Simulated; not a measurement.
InSb (zinc blende): measured values beside static-lattice DFT from the program (plane waves, PAW), each functional on its own relaxed cell.

Basis and source of the measured values:
- a, V: static lattice; 0 K; static lattice: zero-point anharmonic expansion removed; as given in Daniel Mejia-Rodriguez, S. B. Trickey, Physical review. B. (2018), arXiv:1807.09216
- B₀: static lattice; 0 K; 0 K value with the zero-point phonon effect removed; as given in Daniel Mejia-Rodriguez, S. B. Trickey, Physical review. B. (2018), arXiv:1807.09216
- gap: E0, Γ; static lattice; as given in arXiv:2302.06325
- G_Hill: temperature not stated; as given in Cormac Toher, Corey Oses, Jose J. Plata et al., Physical Review Materials (2017), arXiv:1611.05714
- C11, C12, C44: 0 K or low temperature; as given in J. Buckeridge, T. D. Veal, C. R. A. Catlow et al., Physical review. B. (2019), arXiv:1907.13063
- ω_TO: room temperature; as given in arXiv:1704.04770
- ΔH_f: room temperature; 298 K; as given in Yubo Zhang, Daniil A. Kitchaev, Julia Yang et al., npj Computational Materials (2018), doi:10.1038/s41524-018-0065-z

```
quantity        measured    LDA    PBE      PBEsol  r²SCAN
--------------  --------  -----  -----  ----------  ------
a (Å)              6.468  6.450  6.635  (withheld)   6.557
V (Å³/atom)        33.82  33.54  36.52  (withheld)   35.25
B₀ (GPa)            46.1   46.4   36.7  (withheld)    43.4
gap (eV)            0.26   0.00   0.00  (withheld)    0.00
G_Hill (GPa)        22.1   22.1      –  (withheld)    22.6
C11 (GPa)           69.2   66.0      –  (withheld)    63.6
C12 (GPa)           37.9   36.6      –  (withheld)    33.4
C44 (GPa)           31.3   29.1      –  (withheld)    29.5
ω_TO (cm⁻¹)          180    178      –  (withheld)     174
ΔH_f (eV/atom)     -0.16  -0.09  -0.13  (withheld)   -0.25
```

What belongs in the gaps?


- a (Å), PBEsol: 6.519
- V (Å³/atom), PBEsol: 34.63
- B₀ (GPa), PBEsol: 42.7
- gap (eV), PBEsol: 0.00
- G_Hill (GPa), PBEsol: 20.7
- C11 (GPa), PBEsol: 61.1
- C12 (GPa), PBEsol: 33.5
- C44 (GPa), PBEsol: 27.2
- ω_TO (cm⁻¹), PBEsol: 173
- ΔH_f (eV/atom), PBEsol: -0.08

Errors where the measurement is reduced to the static lattice: a: LDA -0.3 %, PBE 2.6 %, PBEsol 0.8 %, r²SCAN 1.4 %; V: LDA -0.8 %, PBE 8.0 %, PBEsol 2.4 %, r²SCAN 4.2 %; B₀: LDA 0.7 %, PBE -20.4 %, PBEsol -7.4 %, r²SCAN -5.9 %; gap: LDA -100.0 %, PBE -100.0 %, PBEsol -100.0 %, r²SCAN -100.0 %.

Where the basis is not the static lattice, differences also hold thermal and zero-point effects, which the calculations leave out.

All cells were relaxed under the symmetry of their starts (and spin orders); stability against distortions was not tested throughout. Scalar-relativistic: spin–orbit coupling is off unless named, which matters more the heavier the elements.

Potentials: the earlier of the program's two PAW sets. The files were generated under PBE; for other functionals the program regenerates the frozen cores, and for LDA and PBEsol the local potential too.

The program is a plane-wave DFT code.

Formation energies count from the lowest solids of the elements computed at the same level, not from gases.
